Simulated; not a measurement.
**CCl₃F: a spread of methods and bases**

How do the results and run time of CCl₃F respond when the settings are drawn wide?

The runs use an electronic-structure code, Gaussian basis; the settings change from run to run.

### Step 1. The molecule

An earlier PBE0-D4 in a triple-zeta def2 set relaxation fixed the geometry.

SMILES `FC(Cl)(Cl)Cl`, 5 atoms, charge 0, spin multiplicity 1.

Atoms are counted from 1 here; the program's logs count them from 0.

Bond lengths: F1–C2 1.333 Å, C2–Cl3 1.760 Å, C2–Cl4 1.760 Å, C2–Cl5 1.760 Å. Angles: F1–C2–Cl3 108.5°, F1–C2–Cl4 108.5°, F1–C2–Cl5 108.5°, Cl3–C2–Cl4 110.4°, Cl3–C2–Cl5 110.4°, Cl4–C2–Cl5 110.4°.

### Step 2. wB97X/cc-pVTZ

Contents of in.yaml:

```yaml
crystal:
  periodic: [false, false, false]
  atoms:
    - {symbol: F, position_ang: [0.922124, -0.835462, 0.668904]}
    - {symbol: C, position_ang: [0.054791, -0.055064, 0.024994]}
    - {symbol: Cl, position_ang: [-1.374377, 0.142685, 1.032835]}
    - {symbol: Cl, position_ang: [-0.370196, -0.829034, -1.497413]}
    - {symbol: Cl, position_ang: [0.817557, 1.503175, -0.270721]}
basis:
  gaussian: {orbitals: cc-pVTZ}
hamiltonian: {xc: {name: wB97X}}
output: {forces: true}
```

Command:

```bash
$ dft run in.yaml --threads 4 --pin off --events-out ev --progress --plain --max-ram 10444MiB
```

What it wrote:

```text
Functional definition: wB97X
  name "wB97X"
  cite "Chai & Head-Gordon, J. Chem. Phys. 128, 084106 (2008) doi:10.1063/1.2834918"
  cite "Becke, J. Chem. Phys. 107, 8554 (1997) doi:10.1063/1.475007"
  parameter omega = 0.3/bohr
  parameter cx = 0.157706
  parameter cx1 = 0.726479
  parameter cx2 = 1.04760
  parameter cx3 = -5.70635
  parameter cx4 = 13.2794
  parameter css1 = -4.33879
  parameter css2 = 18.2308
  parameter css3 = -31.7430
  parameter css4 = 17.2901
  parameter cos1 = 2.37031
  parameter cos2 = -11.3995
  parameter cos3 = 6.58405
  parameter cos4 = -3.78132
  # The coefficients of nought are those of the uniform gas.
  exchange = spin_sum(e_x_unif_sr(omega)*poly(b97_u_x, 1 - cx, cx1, cx2, cx3, cx4)) + cx*exact_x_sr(omega)
      + exact_x_lr(omega)
  correlation = spin_sum(e_c_pw_same_spin*poly(b97_u_same, 1, css1, css2, css3, css4))
      + integral(e_c_pw_opposite_spin*poly(b97_u_opposite, 1, cos1, cos2, cos3, cos4))
1165 factors; their error is unknown
186 factors; integrals over basis functions are off by at most 3.9e-5 eV
mean field evaluation 1: about -41320.2554 eV, gradient 3.8e1 eV
mean field evaluation 2: about -41319.0748 eV, gradient 5.1e1 eV
mean field evaluation 4: about -41323.1679 eV, gradient 7.4e-1 eV
mean field evaluation 8: about -41323.1750 eV, gradient 2.7e-2 eV
mean field evaluation 16: about -41323.3016 eV, gradient 2.5e-5 eV
mean field -41323.30161910 eV, -1518.6033245621 hartree, gradient 2.5e-5 eV, S^2 0.000000; 0 other end points of the search recorded, 0 dependent functions left out
the calculation of the forces begins
reference -41323.30159593 eV, -1518.6033237107 hartree; 33, 33 occupied and 129, 129 virtual orbitals, 1165 factors
Total energy: -41323.30159593 eV, -1518.6033237107 hartree
Atom 0 at     0.922124    -0.835462     0.668904 Å, force     0.060616    -0.054605     0.045125 eV/Å
Atom 1 at     0.054791    -0.055064     0.024994 Å, force    -0.042632     0.038397    -0.031723 eV/Å
Atom 2 at    -1.374377     0.142685     1.032835 Å, force    -0.042349     0.000939     0.039220 eV/Å
Atom 3 at    -0.370196    -0.829034    -1.497413 Å, force    -0.008112    -0.032214    -0.047271 eV/Å
Atom 4 at     0.817557     1.503175    -0.270721 Å, force     0.032477     0.047483    -0.005351 eV/Å
Dipole moment:    -0.042871     0.038572    -0.031823 e Å
```

Run time: 6 s. Hardware: 4 threads of Arm Neoverse V1, shared host; peak memory 0.51 GiB.

Largest force 0.093 eV/Å, dipole 0.32 D.

### Step 3. PBEsol/6-31G*

Options: D4 dispersion.

in.yaml: that of step 2 with these lines changed.

```diff
@@ -9,4 +9,4 @@
 basis:
-  gaussian: {orbitals: cc-pVTZ}
-hamiltonian: {xc: {name: wB97X}}
+  gaussian: {orbitals: "6-31G*"}
+hamiltonian: {xc: {name: PBEsol}, dispersion: d4}
 output: {forces: true}
```

Same command.

What it wrote:

```text
Functional definition: PBEsol
  name "PBEsol"
  cite "Perdew et al., Phys. Rev. Lett. 100, 136406 (2008) doi:10.1103/PhysRevLett.100.136406"
  cite "Perdew, Burke & Ernzerhof, Phys. Rev. Lett. 77, 3865 (1996) doi:10.1103/PhysRevLett.77.3865"
  parent pbesol
  exchange = pbesol_x
  correlation = pbesol_c
968 factors; their error is unknown
mean field evaluation 1: about -41232.3966 eV, gradient 1.9e1 eV
mean field evaluation 2: about -41231.3610 eV, gradient 3.3e1 eV
mean field evaluation 4: about -41232.9825 eV, gradient 9.8e-1 eV
mean field evaluation 8: about -41232.9836 eV, gradient 1.8e-2 eV
mean field evaluation 16: about -41232.9327 eV, gradient 2.2e-5 eV
mean field -41232.93269772 eV, -1515.2823279557 hartree, gradient 2.2e-5 eV, S^2 0.000000; 0 other end points of the search recorded, 0 dependent functions left out
the calculation of the forces begins
reference -41232.93272012 eV, -1515.2823287787 hartree; 33, 33 occupied and 54, 54 virtual orbitals, 968 factors
Total energy: -41232.98654918 eV, -1515.2843069602 hartree
Atom 0 at     0.922124    -0.835462     0.668904 Å, force     0.267733    -0.240919     0.198805 eV/Å
Atom 1 at     0.054791    -0.055064     0.024994 Å, force     0.023473    -0.021063     0.017318 eV/Å
Atom 2 at    -1.374377     0.142685     1.032835 Å, force    -0.463049     0.042808     0.366963 eV/Å
Atom 3 at    -0.370196    -0.829034    -1.497413 Å, force    -0.118048    -0.290916    -0.502199 eV/Å
Atom 4 at     0.817557     1.503175    -0.270721 Å, force     0.289891     0.510090    -0.080887 eV/Å
Dipole moment:    -0.013035     0.011726    -0.009672 e Å
```

Wall time 0.75 s (4 threads of Arm Neoverse V1, shared host); peak memory 0.37 GiB.

Largest force 0.592 eV/Å, dipole 0.10 D.

### Step 4. r2SCAN50/STO-3G

This run has density fitting with cc-pVTZ-jkfit, D3(BJ) with three-body dispersion, the search for lower states set to full.

in.yaml: that of step 3 with these lines changed.

```diff
@@ -9,4 +9,5 @@
 basis:
-  gaussian: {orbitals: "6-31G*"}
-hamiltonian: {xc: {name: PBEsol}, dispersion: d4}
+  gaussian: {orbitals: STO-3G, fitting: {mean_field: cc-pVTZ-jkfit}}
+hamiltonian: {xc: {name: r2SCAN50}, dispersion: d3bjatm}
+scf: {lower_state_search: full}
 output: {forces: true}
```

Same command.

What it wrote:

```text
Functional definition: r2SCAN50
  name "r2SCAN50"
  cite "Bursch, Neugebauer, Ehlert & Grimme, J. Chem. Phys. 156, 134105 (2022) doi:10.1063/5.0086040"
  cite "Furness, Kaplan, Ning, Perdew & Sun, J. Phys. Chem. Lett. 11, 8208 (2020) doi:10.1021/acs.jpclett.0c02405"
  cite "Furness, Kaplan, Ning, Perdew & Sun, J. Phys. Chem. Lett. 11, 9248 (2020) doi:10.1021/acs.jpclett.0c03077"
  parent r2scan
  parameter a = 0.5
  parameter k0 = 0.174
  parameter k1 = 0.065
  parameter a1 = 4.9479
  exchange = (1 - a)*r2scan_x(k0 = k0, k1 = k1, a1 = a1) + a*exact_x
  correlation = r2scan_c
521 factors; integrals over basis functions are off by at most 5.3e-4 eV
mean field evaluation 1: about -40853.1560 eV, gradient 4.5e1 eV
mean field evaluation 2: about -40853.1606 eV, gradient 4.5e1 eV
mean field evaluation 4: about -40859.9863 eV, gradient 5.8e-1 eV
mean field evaluation 8: about -40859.9899 eV, gradient 3.6e-3 eV
mean field -40859.98987287 eV, -1501.5769319321 hartree, gradient 4.2e-5 eV, S^2 0.000000; 0 other end points of the search recorded, 0 dependent functions left out
the calculation of the forces begins
reference -40859.98987470 eV, -1501.5769319994 hartree; 33, 33 occupied and 4, 4 virtual orbitals, 521 factors
Total energy: -40860.04420906 eV, -1501.5789287501 hartree
Atom 0 at     0.922124    -0.835462     0.668904 Å, force     1.027031    -0.924137     0.762558 eV/Å
Atom 1 at     0.054791    -0.055064     0.024994 Å, force     0.791259    -0.712434     0.588352 eV/Å
Atom 2 at    -1.374377     0.142685     1.032835 Å, force    -2.096701     0.364070     1.337969 eV/Å
Atom 3 at    -0.370196    -0.829034    -1.497413 Å, force    -0.691834    -0.995533    -2.202722 eV/Å
Atom 4 at     0.817557     1.503175    -0.270721 Å, force     0.970244     2.268035    -0.486156 eV/Å
Dipole moment:     0.117921    -0.106106     0.087553 e Å
```

Run time: 0.95 s. Hardware: 4 threads of Arm Neoverse V1, shared host; peak memory 0.37 GiB.

Largest force 2.514 eV/Å, dipole 0.87 D.

### Step 5. revPBE/x2c-TZVPPall

This run has coordinates scaled by 1.05, finite nuclei.

Contents of in.yaml:

```yaml
crystal:
  periodic: [false, false, false]
  atoms:
    - {symbol: F, position_ang: [0.968230, -0.877236, 0.702349]}
    - {symbol: C, position_ang: [0.057530, -0.057817, 0.026243]}
    - {symbol: Cl, position_ang: [-1.443096, 0.149820, 1.084477]}
    - {symbol: Cl, position_ang: [-0.388705, -0.870486, -1.572284]}
    - {symbol: Cl, position_ang: [0.858435, 1.578333, -0.284257]}
basis:
  gaussian: {orbitals: x2c-TZVPPall, nuclear_model: gaussian}
hamiltonian: {xc: {name: revPBE}}
```

The command is unchanged.

What it wrote:

```text
Functional definition: revPBE
  name "revPBE"
  cite "Zhang & Yang, Phys. Rev. Lett. 80, 890 (1998) doi:10.1103/PhysRevLett.80.890"
  cite "Perdew, Burke & Ernzerhof, Phys. Rev. Lett. 77, 3865 (1996) doi:10.1103/PhysRevLett.77.3865"
  parameter kappa = 1.245
  parameter beta = 0.06672455060314922
  exchange = pbe_x(kappa = kappa, mu = beta*pi^2/3)
  correlation = pbe_c(beta = beta)
1227 factors; their error is unknown
mean field evaluation 1: about -41434.2188 eV, gradient 2.4e1 eV
mean field evaluation 2: about -41431.4587 eV, gradient 4.9e1 eV
mean field evaluation 4: about -41435.0912 eV, gradient 1.2e0 eV
mean field evaluation 8: about -41435.0776 eV, gradient 2.7e-1 eV
mean field evaluation 16: about -41435.0777 eV, gradient 4.3e-5 eV
mean field -41435.07771276 eV, -1522.7110202396 hartree, gradient 4.3e-5 eV, S^2 0.000000; 0 other end points of the search recorded, 0 dependent functions left out
reference -41435.07774514 eV, -1522.7110214296 hartree; 33, 33 occupied and 155, 155 virtual orbitals, 1227 factors
Total energy: -41435.07774514 eV, -1522.7110214296 hartree
Relativity: scalar
```

Wall time 1.4 s (4 threads of Arm Neoverse V1, shared host); peak memory 0.37 GiB.

### Step 6. revPBE0/cc-pVTZ-DK

This run has atoms shaken by 0.08 Å, a grid of angular degree 47, D3(BJ) dispersion, high accuracy.

Contents of in.yaml:

```yaml
crystal:
  periodic: [false, false, false]
  atoms:
    - {symbol: F, position_ang: [0.929865, -0.758749, 0.812100]}
    - {symbol: C, position_ang: [0.052111, -0.053277, 0.161590]}
    - {symbol: Cl, position_ang: [-1.502887, 0.238885, 1.048418]}
    - {symbol: Cl, position_ang: [-0.522798, -0.807439, -1.560518]}
    - {symbol: Cl, position_ang: [0.793331, 1.439233, -0.284285]}
basis:
  gaussian: {orbitals: cc-pVTZ-DK, final_grid: {core_spheres: 20, valence_spheres: 16, degree: 47}}
hamiltonian: {xc: {name: revPBE0}, dispersion: d3bj}
accuracy: high
output: {forces: true}
```

Same command.

What it wrote:

```text
Functional definition: revPBE0
  name "revPBE0"
  cite "Zhang & Yang, Phys. Rev. Lett. 80, 890 (1998) doi:10.1103/PhysRevLett.80.890"
  cite "Adamo & Barone, J. Chem. Phys. 110, 6158 (1999) doi:10.1063/1.478522"
  cite "Perdew, Burke & Ernzerhof, Phys. Rev. Lett. 77, 3865 (1996) doi:10.1103/PhysRevLett.77.3865"
  parameter a = 0.25
  parameter kappa = 1.245
  parameter beta = 0.06672455060314922
  exchange = (1 - a)*pbe_x(kappa = kappa, mu = beta*pi^2/3) + a*exact_x
  correlation = pbe_c(beta = beta)
2714 factors; integrals over basis functions are off by at most 3.5e-9 eV
mean field evaluation 1: about -41433.5788 eV, gradient 2.4e1 eV
mean field evaluation 2: about -41431.9625 eV, gradient 4.0e1 eV
mean field evaluation 4: about -41434.5762 eV, gradient 1.7e0 eV
mean field evaluation 8: about -41434.7989 eV, gradient 2.1e-1 eV
mean field evaluation 16: about -41434.7990 eV, gradient 3.9e-5 eV
mean field -41434.79903099 eV, -1522.7007788734 hartree, gradient 4.0e-8 eV, S^2 0.000000; 0 other end points of the search recorded, 0 dependent functions left out
the calculation of the forces begins
reference -41434.79903332 eV, -1522.7007789591 hartree; 33, 33 occupied and 129, 129 virtual orbitals, 2714 factors
Total energy: -41435.13944500 eV, -1522.7132888577 hartree
Relativity: scalar
Atom 0 at     0.929865    -0.758749     0.812100 Å, force    -0.509383    -0.900609     0.064474 eV/Å
Atom 1 at     0.052111    -0.053277     0.161590 Å, force    -1.762554     0.473897    -1.929015 eV/Å
Atom 2 at    -1.502887     0.238885     1.048418 Å, force     1.143351    -0.480753    -0.113804 eV/Å
Atom 3 at    -0.522798    -0.807439    -1.560518 Å, force     0.836206     0.099188     1.966183 eV/Å
Atom 4 at     0.793331     1.439233    -0.284285 Å, force     0.292380     0.808277     0.012161 eV/Å
Dipole moment:     0.055164     0.098750     0.126607 e Å
```

It took 8 s on 4 threads of Arm Neoverse V1, shared host; peak memory 0.76 GiB.

Largest force 2.656 eV/Å, dipole 0.82 D.

### Step 7. wB97/def2-TZVPD

This run has charge +1, multiplicity 2, restricted open-shell orbitals, high accuracy.

Contents of in.yaml:

```yaml
crystal:
  periodic: [false, false, false]
  atoms:
    - {symbol: F, position_ang: [0.922124, -0.835462, 0.668904]}
    - {symbol: C, position_ang: [0.054791, -0.055064, 0.024994]}
    - {symbol: Cl, position_ang: [-1.374377, 0.142685, 1.032835]}
    - {symbol: Cl, position_ang: [-0.370196, -0.829034, -1.497413]}
    - {symbol: Cl, position_ang: [0.817557, 1.503175, -0.270721]}
basis:
  gaussian: {orbitals: def2-TZVPD}
total_charge: 1
magnetization: {spin_polarized: false, initial_magnetization: 1}
hamiltonian: {xc: {name: wB97}}
accuracy: high
```

The command is unchanged.

What it wrote:

```text
Functional definition: wB97
  name "wB97"
  cite "Chai & Head-Gordon, J. Chem. Phys. 128, 084106 (2008) doi:10.1063/1.2834918"
  cite "Becke, J. Chem. Phys. 107, 8554 (1997) doi:10.1063/1.475007"
  parameter omega = 0.4/bohr
  parameter cx1 = 1.13116
  parameter cx2 = -2.74915
  parameter cx3 = 12.0900
  parameter cx4 = -5.71642
  parameter css1 = -2.55352
  parameter css2 = 11.8926
  parameter css3 = -26.9452
  parameter css4 = 17.0927
  parameter cos1 = 3.99051
  parameter cos2 = -17.0066
  parameter cos3 = 1.07292
  parameter cos4 = 8.88211
  # The coefficients of nought are those of the uniform gas.
  exchange = spin_sum(e_x_unif_sr(omega)*poly(b97_u_x, 1, cx1, cx2, cx3, cx4)) + exact_x_lr(omega)
  correlation = spin_sum(e_c_pw_same_spin*poly(b97_u_same, 1, css1, css2, css3, css4))
      + integral(e_c_pw_opposite_spin*poly(b97_u_opposite, 1, cos1, cos2, cos3, cos4))
3372 factors; integrals over basis functions are off by at most 3.8e-9 eV
782 factors; integrals over basis functions are off by at most 1.7e-9 eV
mean field evaluation 1: about -41308.0775 eV, gradient 4.8e1 eV
mean field evaluation 2: about -41308.0786 eV, gradient 4.8e1 eV
mean field evaluation 4: about -41310.4579 eV, gradient 2.4e1 eV
mean field evaluation 8: about -41311.4949 eV, gradient 8.3e-1 eV
mean field evaluation 16: about -41311.4967 eV, gradient 2.6e-2 eV
mean field evaluation 32: about -41311.4968 eV, gradient 6.5e-5 eV
mean field evaluation 64: about -41311.3796 eV, gradient 5.9e-1 eV
mean field -41311.49675964 eV, -1518.1695039786 hartree, gradient 6.1e-9 eV, S^2 0.750000; 6 other end points of the search recorded, 0 dependent functions left out
reference -41311.49675756 eV, -1518.1695039020 hartree; 33, 32 occupied and 182, 183 virtual orbitals, 3372 factors
Total energy: -41311.49675756 eV, -1518.1695039020 hartree
```

Wall time 97 s (4 threads of Arm Neoverse V1, shared host); peak memory 2 GiB.

### Step 8. PBE0-DH/aug-cc-pVDZ

Set apart from the defaults: charge +1, multiplicity 2.

in.yaml: that of step 7 with these lines changed.

```diff
@@ -9,6 +9,6 @@
 basis:
-  gaussian: {orbitals: def2-TZVPD}
+  gaussian: {orbitals: aug-cc-pVDZ}
 total_charge: 1
-magnetization: {spin_polarized: false, initial_magnetization: 1}
-hamiltonian: {xc: {name: wB97}}
-accuracy: high
+magnetization: {spin_polarized: true, initial_magnetization: 1}
+hamiltonian: {xc: {name: PBE0-DH}}
+output: {forces: true}
```

The command is unchanged.

What it wrote:

```text
Functional definition: PBE0-DH
  name "PBE0-DH"
  cite "Brémond & Adamo, J. Chem. Phys. 135, 024106 (2011) doi:10.1063/1.3604569"
  cite "Perdew, Burke & Ernzerhof, Phys. Rev. Lett. 77, 3865 (1996) doi:10.1103/PhysRevLett.77.3865"
  parameter a = 1/2
  parameter c = 1/8
  exchange = (1 - a)*pbe_x + a*exact_x
  correlation = (1 - c)*pbe_c + c*(mp2_os + mp2_ss)
1247 factors; integrals over basis functions are off by at most 5.6e-4 eV
mean field evaluation 1: about -41286.1336 eV, gradient 2.9e1 eV
mean field evaluation 2: about -41286.1986 eV, gradient 2.9e1 eV
mean field evaluation 4: about -41289.0491 eV, gradient 1.8e0 eV
mean field evaluation 8: about -41289.0698 eV, gradient 4.4e-1 eV
mean field evaluation 16: about -41289.0708 eV, gradient 7.3e-4 eV
mean field evaluation 32: about -41289.0708 eV, gradient 1.8e-5 eV
mean field evaluation 64: about -41288.3312 eV, gradient 4.9e0 eV
mean field -41289.07081348 eV, -1517.3453656580 hartree, gradient 6.6e-6 eV, S^2 0.758863; 6 other end points of the search recorded, 0 dependent functions left out
17 core orbitals not correlated: weight in the atoms' cores, before any rotation towards them, 1.000 or more for the frozen orbitals, at most 0.000 for the correlated occupied ones
reference -41289.07084987 eV, -1517.3453669952 hartree; 16, 15 occupied and 94, 95 virtual orbitals, 1247 factors
second order -27.18167658 eV of doubles, -0.00000000 eV of singles
the calculation of the forces begins
Total energy: -41292.46855944 eV, -1517.4702305190 hartree
Atom 0 at     0.922124    -0.835462     0.668904 Å, force    -0.467121     0.420251    -0.346697 eV/Å
Atom 1 at     0.054791    -0.055064     0.024994 Å, force     0.874953    -0.787279     0.649611 eV/Å
Atom 2 at    -1.374377     0.142685     1.032835 Å, force     0.192454     0.162246    -0.494810 eV/Å
Atom 3 at    -0.370196    -0.829034    -1.497413 Å, force    -0.117132     0.461742     0.284959 eV/Å
Atom 4 at     0.817557     1.503175    -0.270721 Å, force    -0.483154    -0.256960    -0.093063 eV/Å
Dipole moment:    -0.185101     0.166548    -0.137419 e Å
```

Run time: 21 s. Hardware: 4 threads of Arm Neoverse V1, shared host; peak memory 0.81 GiB.

Largest force 1.344 eV/Å, ⟨S²⟩ 0.759.

### Step 9. PBE/pcseg-2

Options: multiplicity 3, high accuracy.

in.yaml: that of step 8 with these lines changed.

```diff
@@ -9,6 +9,6 @@
 basis:
-  gaussian: {orbitals: aug-cc-pVDZ}
-total_charge: 1
-magnetization: {spin_polarized: true, initial_magnetization: 1}
-hamiltonian: {xc: {name: PBE0-DH}}
+  gaussian: {orbitals: pcseg-2}
+magnetization: {spin_polarized: true, initial_magnetization: 2}
+hamiltonian: {xc: {name: PBE}}
+accuracy: high
 output: {forces: true}
```

The command is unchanged.

What it wrote:

```text
Functional definition: PBE
  name "PBE"
  cite "Perdew, Burke & Ernzerhof, Phys. Rev. Lett. 77, 3865 (1996) doi:10.1103/PhysRevLett.77.3865"
  parent pbe
  parameter kappa = 0.804
  parameter beta = 0.06672455060314922
  exchange = pbe_x(kappa = kappa, mu = beta*pi^2/3)
  correlation = pbe_c(beta = beta)
2784 factors; integrals over basis functions are off by at most 3.8e-9 eV
mean field evaluation 1: about -41298.5240 eV, gradient 2.3e1 eV
mean field evaluation 2: about -41280.7470 eV, gradient 6.6e1 eV
mean field evaluation 4: about -41299.4170 eV, gradient 1.3e1 eV
mean field evaluation 8: about -41300.5292 eV, gradient 2.4e-1 eV
mean field evaluation 16: about -41300.5249 eV, gradient 2.0e-3 eV
mean field evaluation 32: about -41300.5249 eV, gradient 2.7e-8 eV
mean field evaluation 64: about -41300.5249 eV, gradient 5.4e-8 eV
mean field evaluation 96: about -41299.7918 eV, gradient 7.4e0 eV
mean field evaluation 128: about -41299.0534 eV, gradient 3.8e-1 eV
mean field -41300.52486142 eV, -1517.7662941559 hartree, gradient 5.2e-8 eV, S^2 2.002425; 10 other end points of the search recorded, 0 dependent functions left out
the calculation of the forces begins
reference -41300.52486410 eV, -1517.7662942544 hartree; 34, 32 occupied and 128, 130 virtual orbitals, 2784 factors
Total energy: -41300.52486410 eV, -1517.7662942544 hartree
Atom 0 at     0.922124    -0.835462     0.668904 Å, force     0.747429    -0.672574     0.555008 eV/Å
Atom 1 at     0.054791    -0.055064     0.024994 Å, force     1.258379    -1.132204     0.934134 eV/Å
Atom 2 at    -1.374377     0.142685     1.032835 Å, force    -2.938206     0.325492     2.226108 eV/Å
Atom 3 at    -0.370196    -0.829034    -1.497413 Å, force    -0.798978    -1.744591    -3.164278 eV/Å
Atom 4 at     0.817557     1.503175    -0.270721 Å, force     1.731375     3.223878    -0.550972 eV/Å
Dipole moment:    -0.034592     0.031126    -0.025684 e Å
```

Run time: 28 s. Hardware: 4 threads of Arm Neoverse V1, shared host; peak memory 0.7 GiB.

Largest force 3.701 eV/Å, dipole 0.26 D, ⟨S²⟩ 2.002.

[end of part 1 of 2]
